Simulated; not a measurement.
Question: PtS in space group P4_2/mmc (No. 131; Pt on 2c, S on 2e) is relaxed with LDA in a plane-wave PAW code. What lattice parameters of the conventional cell result?

Answer: a = 3.446 Å, c = 6.046 Å.

Question: Is it a metal or does it have a gap at this level?

Answer: A gap of 0.56 eV, direct.

Measured, for comparison: gap (eV) 0.80 [room temperature; as given in M. J. van Setten, M. Giantomassi, X. Gonze et al., Physical review. B. (2017), arXiv:1709.07349] against 0.56 (no spin–orbit coupling). The calculation is for a static lattice.

The first step of the workflow began from a Materials Project structure, measured or hypothetical; the Crystallography Open Database files this formula in space group No. 131, but the cells were not matched. Its standing as an ambient phase is unchecked. Symmetry was held in the LDA relaxation; whether a distortion lowers the energy is not shown. The run is not spin-polarised. Scalar-relativistic: spin–orbit coupling is off unless named, which matters more the heavier the elements.

Potentials: the later of the program's two PAW sets.
